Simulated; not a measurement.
For fcc Pd, PBE-D4 (plane waves, PAW) gives:

lattice parameter a: 3.907 Å
bulk modulus B0: 185 GPa
cohesive energy: 4.19 eV/atom

Question: What does r²SCAN+rVV10 (plane waves, PAW) give for the same quantities?

Answer: 
- lattice constant a: 3.890 Å (shrinks by 0.4 %)
- bulk modulus: 196 GPa (grows by 5.9 %)
- cohesive energy: 4.43 eV/atom (rises by 0.24 eV/atom)

For comparison: lattice constant a 3.876 Å (measured, static lattice: zero-point anharmonic expansion removed; as tabulated in Mejia-Rodriguez and Trickey (2018), arXiv:1807.09216); bulk modulus 195 GPa (measured, zero-point energy and finite temperature contributions removed, our sources range from 187 to 198; as tabulated in doi:10.1021/acs.jctc.3c00612); cohesive energy 3.93 eV/atom (measured, static lattice: zero-point vibration energy added; as tabulated in Mejia-Rodriguez and Trickey (2018), arXiv:1807.09216).

Changes are worked out from the printed values.

Unless a cell is named, each level is at its own relaxed cell (PBE-D4 14.91, r²SCAN+rVV10 14.72 Å³/atom).

The crystal itself was run without spin with PBE-D4, r²SCAN+rVV10; a magnetic state was not tried in these runs.

The program's density-functional and Hartree–Fock values are scalar-relativistic unless marked +SOC, with PAW data made under PBE.

The program is a quantum-chemistry and plane-wave code.
